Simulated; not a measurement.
# P₂H₄ (singlet): one geometry, many settings at a displaced geometry (v2)

What do other methods and options give for P₂H₄ (singlet) at this geometry, and how long do they take?

The runs use an electronic-structure code, Gaussian basis; the settings change from run to run.

19 further runs of the same task are left out: 3 for a known fault of the program, 8 that didn't finish, 8 set aside as unsound or not needed.

## (1) The geometry

The geometry is a PBE0/def2-TZVP stationary point (not a proven minimum) with its atoms shifted at random (size 0.100 Å).

6 atoms, charge 0, spin multiplicity 1.

Atoms are counted from 1 here; the program's logs count them from 0.

Bond lengths: P1–P2 2.203 Å, P1–H3 1.382 Å, P1–H4 1.366 Å, P2–H5 1.481 Å, P2–H6 1.248 Å. Angles: P2–P1–H3 97.2°, P2–P1–H4 97.6°, H3–P1–H4 92.9°, P1–P2–H5 99.8°, P1–P2–H6 101.5°, H5–P2–H6 98.3°.

## (2) BCCD on UHF/cc-pVDZ

Contents of in.yaml:

```yaml
crystal:
  periodic: [false, false, false]
  atoms:
    - {symbol: P, position_ang: [-0.051829, 0.000347, 1.102442]}
    - {symbol: P, position_ang: [0.047140, 0.008720, -1.098113]}
    - {symbol: H, position_ang: [0.826142, -1.046463, 1.311497]}
    - {symbol: H, position_ang: [0.909252, 0.943786, 1.329711]}
    - {symbol: H, position_ang: [-0.862416, -1.120865, -1.396604]}
    - {symbol: H, position_ang: [-0.728884, 0.944917, -1.377638]}
basis:
  gaussian: {orbitals: cc-pVDZ, point_charges: [{charge: 1.00, position_ang: [4.209, -0.128, -0.069]}]}
magnetization: {spin_polarized: true, initial_magnetization: 0}
hamiltonian: {pseudopotentials: {relativity: scalar}}
correlation: {method: bccd, electrons: outside_noble_gas}
```

Started as:

```console
$ dft run in.yaml --threads 1 --pin off --events-out ev --progress --plain --max-ram 2393MiB
```

What it wrote:

```text
Functional definition: HF
  name "HF"
  cite "Fock, Z. Phys. 61, 126 (1930) doi:10.1007/BF01340294"
  parent pbe
  exchange = exact_x
  correlation = 0
557 factors; integrals over basis functions are off by at most 1.2e-3 eV
mean field evaluation 1: about -18645.3097 eV, gradient 8.8e0 eV
mean field evaluation 2: about -18645.3407 eV, gradient 8.8e0 eV
mean field evaluation 4: about -18646.2172 eV, gradient 6.4e-1 eV
mean field evaluation 8: about -18646.2238 eV, gradient 6.5e-4 eV
mean field -18646.22375433 eV, -685.2360841073 hartree, gradient 2.9e-6 eV, S^2 0.000000; 0 other end points of the search recorded, 0 dependent functions left out
10 core orbitals not correlated: weight in the atoms' cores, before any rotation towards them, 1.000 or more for the frozen orbitals, at most 0.000 for the correlated occupied ones
reference -18646.22375433 eV, -685.2360841073 hartree; 7, 7 occupied and 39, 39 virtual orbitals, 557 factors
second order -6.76145472 eV of doubles, -0.00000000 eV of singles
cycle   1  -7.65761881 eV  change   -9.0e-1 eV  update   7.1e-2
cycle   2  -7.95067002 eV  change   -2.9e-1 eV  update   2.4e-2
cycle   3  -7.96806531 eV  change   -1.7e-2 eV  update   6.6e-3
cycle   4  -7.96552795 eV  change    2.5e-3 eV  update   2.3e-3
cycle   5  -7.96453404 eV  change    9.9e-4 eV  update   8.5e-4
cycle   6  -7.96430605 eV  change    2.3e-4 eV  update   2.7e-4
cycle   7  -7.96432441 eV  change   -1.8e-5 eV  update   8.7e-5
cycle   8  -7.96434334 eV  change   -1.9e-5 eV  update   2.4e-5
cycle   9  -7.96434060 eV  change    2.7e-6 eV  update   7.8e-6
Total energy: -18654.18809493 eV, -685.5287682259 hartree
Relativity: scalar
```

Wall time 4.5 s (1 thread of Intel Xeon at 2.50GHz, shared host).

From the report: ⟨S²⟩ of the determinant 0.000 (pure singlet: 0.00); correlation -7.9643 eV; largest double amplitude 0.05.

## (3) CCSD(T) on UHF/cc-pVDZ

in.yaml, as its differences from that of step 2:

```diff
@@ -10,5 +10,5 @@
 basis:
-  gaussian: {orbitals: cc-pVDZ, point_charges: [{charge: 1.00, position_ang: [4.209, -0.128, -0.069]}]}
+  gaussian: {orbitals: cc-pVDZ}
 magnetization: {spin_polarized: true, initial_magnetization: 0}
-hamiltonian: {pseudopotentials: {relativity: scalar}}
-correlation: {method: bccd, electrons: outside_noble_gas}
+correlation: {method: ccsd_t, electrons: outside_noble_gas, diis_vectors: 1}
+accuracy: high
```

Launched as before.

What it wrote, cut to the lines that bear on the results:

```text
Functional definition: HF
  name "HF"
  cite "Fock, Z. Phys. 61, 126 (1930) doi:10.1007/BF01340294"
  parent pbe
[...]
1285 factors; integrals over basis functions are off by at most 3.4e-9 eV
[...]
mean field -18606.37279721 eV, -683.7715884451 hartree, gradient 3.2e-8 eV, S^2 0.000000; 0 other end points of the search recorded, 0 dependent functions left out
10 core orbitals not correlated: weight in the atoms' cores, before any rotation towards them, 1.000 or more for the frozen orbitals, at most 0.000 for the correlated occupied ones
reference -18606.37279721 eV, -683.7715884451 hartree; 7, 7 occupied and 39, 39 virtual orbitals, 1285 factors
second order -6.75829241 eV of doubles, -0.00000000 eV of singles
cycle   1  -7.64336029 eV  change   -8.9e-1 eV  update   7.1e-2
[...]
cycle  26  -7.97145798 eV  change  -3.3e-10 eV  update   1.2e-9
perturbative correction -0.22115807 eV, -0.0081274093 hartree
Total energy: -18614.56541327 eV, -684.0726615319 hartree
```

It took 13 s on 1 thread of Intel Xeon at 2.50GHz, shared host; peak memory 0.27 GiB.

From the report: ⟨S²⟩ of the determinant 0.000 (pure singlet: 0.00); correlation -8.1926 eV; T1 0.011; largest double amplitude 0.05.

## (4) BCCD on RHF/def2-SVP

in.yaml, as its differences from that of step 3:

```diff
@@ -10,5 +10,5 @@
 basis:
-  gaussian: {orbitals: cc-pVDZ}
-magnetization: {spin_polarized: true, initial_magnetization: 0}
-correlation: {method: ccsd_t, electrons: outside_noble_gas, diis_vectors: 1}
-accuracy: high
+  gaussian: {orbitals: def2-SVP}
+magnetization: {spin_polarized: false}
+correlation: {method: bccd, electrons: outside_noble_gas, diis_vectors: 12}
+scf: {lower_state_search: full}
```

The command is unchanged.

What it wrote, cut to the lines that bear on the results:

```text
Functional definition: HF
  name "HF"
  cite "Fock, Z. Phys. 61, 126 (1930) doi:10.1007/BF01340294"
  parent pbe
[...]
528 factors; integrals over basis functions are off by at most 1.3e-3 eV
[...]
mean field -18600.52420835 eV, -683.5566567688 hartree, gradient 1.0e-6 eV, S^2 0.000000; 0 other end points of the search recorded, 0 dependent functions left out
10 core orbitals not correlated: weight in the atoms' cores, before any rotation towards them, 1.000 or more for the frozen orbitals, at most 0.000 for the correlated occupied ones
reference -18600.52420835 eV, -683.5566567688 hartree; 7, 7 occupied and 39, 39 virtual orbitals, 528 factors
second order -6.66464802 eV of doubles, -0.00000000 eV of singles
cycle   1  -7.55682594 eV  change   -8.9e-1 eV  update   7.0e-2
[...]
cycle   9  -7.86442379 eV  change    3.7e-6 eV  update   7.3e-6
Total energy: -18608.38863214 eV, -683.8456690124 hartree
```

Wall time 2 s (1 thread of Intel Xeon at 2.50GHz, shared host).

From the report: correlation -7.8644 eV; largest double amplitude 0.06.

## (5) MP2 on RHF/cc-pVDZ

in.yaml, as its differences from that of step 4:

```diff
@@ -10,5 +10,6 @@
 basis:
-  gaussian: {orbitals: def2-SVP}
+  gaussian: {orbitals: cc-pVDZ, point_charges: [{charge: -0.50, position_ang: [3.902, 0.877, -0.835]}]}
 magnetization: {spin_polarized: false}
-correlation: {method: bccd, electrons: outside_noble_gas, diis_vectors: 12}
+correlation: {method: mp2, electrons: outside_noble_gas}
 scf: {lower_state_search: full}
+output: {forces: true}
```

Same command.

What it wrote, cut to the lines that bear on the results:

```text
Functional definition: HF
  name "HF"
  cite "Fock, Z. Phys. 61, 126 (1930) doi:10.1007/BF01340294"
  parent pbe
[...]
557 factors; integrals over basis functions are off by at most 1.2e-3 eV
[...]
mean field -18606.32965265 eV, -683.7700029118 hartree, gradient 3.0e-6 eV, S^2 0.000000; 0 other end points of the search recorded, 0 dependent functions left out
10 core orbitals not correlated: weight in the atoms' cores, before any rotation towards them, 1.000 or more for the frozen orbitals, at most 0.000 for the correlated occupied ones
reference -18606.32965265 eV, -683.7700029118 hartree; 7, 7 occupied and 39, 39 virtual orbitals, 557 factors
second order -6.76081710 eV of doubles, -0.00000000 eV of singles
[...]
Total energy: -18613.09046975 eV, -684.0184583575 hartree
Atom 0 at    -0.051829     0.000347     1.102442 Å, force    -2.218651    -0.210723     0.577031 eV/Å
Atom 1 at     0.047140     0.008720    -1.098113 Å, force     4.199509    -5.361742    -0.058777 eV/Å
Atom 2 at     0.826142    -1.046463     1.311497 Å, force     0.641663    -0.792091    -0.113596 eV/Å
Atom 3 at     0.909252     0.943786     1.329711 Å, force     1.050862     1.043076    -0.037298 eV/Å
Atom 4 at    -0.862416    -1.120865    -1.396604 Å, force     0.350243     1.008437     0.515789 eV/Å
Atom 5 at    -0.728884     0.944917    -1.377638 Å, force    -4.042604     4.286806    -0.927893 eV/Å
Dipole moment:     0.112487     0.073757    -0.020379 e Å
```

Wall time 2.1 s (1 thread of Intel Xeon at 2.50GHz, shared host).

## (6) BCCD on RHF/cc-pVDZ

in.yaml, as its differences from that of step 5:

```diff
@@ -10,6 +10,5 @@
 basis:
-  gaussian: {orbitals: cc-pVDZ, point_charges: [{charge: -0.50, position_ang: [3.902, 0.877, -0.835]}]}
+  gaussian: {orbitals: cc-pVDZ}
 magnetization: {spin_polarized: false}
-correlation: {method: mp2, electrons: outside_noble_gas}
-scf: {lower_state_search: full}
+correlation: {method: bccd, electrons: outside_noble_gas}
 output: {forces: true}
```

Launched as before.

What it wrote, cut to the lines that bear on the results:

```text
Functional definition: HF
  name "HF"
  cite "Fock, Z. Phys. 61, 126 (1930) doi:10.1007/BF01340294"
  parent pbe
[...]
557 factors; integrals over basis functions are off by at most 1.2e-3 eV
[...]
mean field -18606.37272042 eV, -683.7715856232 hartree, gradient 3.0e-6 eV, S^2 0.000000; 0 other end points of the search recorded, 0 dependent functions left out
10 core orbitals not correlated: weight in the atoms' cores, before any rotation towards them, 1.000 or more for the frozen orbitals, at most 0.000 for the correlated occupied ones
reference -18606.37272042 eV, -683.7715856232 hartree; 7, 7 occupied and 39, 39 virtual orbitals, 557 factors
second order -6.75824093 eV of doubles, -0.00000000 eV of singles
cycle   1  -7.65693106 eV  change   -9.0e-1 eV  update   7.1e-2
[...]
cycle   9  -7.96439117 eV  change    3.8e-6 eV  update   7.7e-6
[...]
Total energy: -18614.33711160 eV, -684.0642716003 hartree
Atom 0 at    -0.051829     0.000347     1.102442 Å, force    -2.345889    -0.218865     0.726024 eV/Å
Atom 1 at     0.047140     0.008720    -1.098113 Å, force     4.137374    -5.285766    -0.153646 eV/Å
Atom 2 at     0.826142    -1.046463     1.311497 Å, force     0.695957    -0.872244    -0.080948 eV/Å
Atom 3 at     0.909252     0.943786     1.329711 Å, force     1.110403     1.128561     0.014275 eV/Å
Atom 4 at    -0.862416    -1.120865    -1.396604 Å, force     0.405499     0.933759     0.458633 eV/Å
Atom 5 at    -0.728884     0.944917    -1.377638 Å, force    -4.003344     4.314555    -0.964338 eV/Å
Dipole moment:    -0.014111     0.032788     0.001736 e Å
```

Run time: 5 s. Hardware: 1 thread of Intel Xeon at 2.50GHz, shared host.

From the report: correlation -7.9644 eV; largest double amplitude 0.05.

## (7) All runs side by side

Where basis and cores are those of an earlier RCCSDT(Q)/cc-pVDZ run (-18614.6070 eV), and the state is the same kind, the miss against it is given.

```
                                                      level         correlated  functions  energy (eV)  from RCCSDT(Q) (meV)   time
BCCD on UHF/cc-pVDZ (beside a point charge, relativity set)  outside noble gas         56  -18654.1881                        4.5 s
                                     CCSD(T) on UHF/cc-pVDZ  outside noble gas         56  -18614.5654                  41.6   13 s
                                       BCCD on RHF/def2-SVP  outside noble gas         56  -18608.3886                          2 s
                 MP2 on RHF/cc-pVDZ (beside a point charge)  outside noble gas         56  -18613.0905                        2.1 s
                                        BCCD on RHF/cc-pVDZ  outside noble gas         56  -18614.3371                 269.9    5 s
```

## (8) Summary of results

| quantity | value |
| --- | --- |
| runs | 5 |
| quickest | BCCD on RHF/def2-SVP, 2 s |
| slowest | CCSD(T) on UHF/cc-pVDZ, 13 s |

Total energies in different bases, with other cores or another treatment of relativity can't be set against each other. CCSD(T) on UHF/cc-pVDZ took 6 times as long as BCCD on RHF/def2-SVP; the jobs differ in more than the method. Among the correlated runs with a miss given, it spans +42 to +270 meV.
